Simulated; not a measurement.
InAs:
```yaml
crystal:
  lattice:
    - [0.00000, 3.09323, 3.09323]
    - [3.09323, 0.00000, 3.09323]
    - [3.09323, 3.09323, 0.00000]
  atoms:
    - { symbol: As, position: [0.75000, 0.75000, 0.75000] }
    - { symbol: In, position: [0.00000, 0.00000, 0.00000] }
```

Relaxed with PBE.

### Question
List the phonon frequencies at the special points (DFPT on a 4×4×4 q-mesh, Fourier-interpolated; PBE (plane waves, PAW)).

### Answer
In cm⁻¹; no LO–TO term at Γ, as the run had none.

```json
[
 {"q": "Γ", "frequencies": "0 0 0 199 199 199"},
 {"q": "X", "frequencies": "50 50 158 183 198 198"},
 {"q": "U", "frequencies": "54 64 143 173 197 209"},
 {"q": "K", "frequencies": "54 64 143 173 197 209"},
 {"q": "L", "frequencies": "42 42 143 190 198 198"},
 {"q": "W", "frequencies": "60 72 139 169 199 210"}
]
```

Space group F-43m (zinc blende). Symmetry was held in the PBE relaxation; phonons on a q-mesh show no instability. The measured gap is 0.44 eV (E0, Γ; static lattice; as given in arXiv:2302.06325), which this level misses. As this level gives no gap, phonon frequencies hold no LO–TO term and depend on the k-mesh and smearing (Fermi–Dirac, 0.1 eV here).

Potentials: the later of the program's two PAW sets.
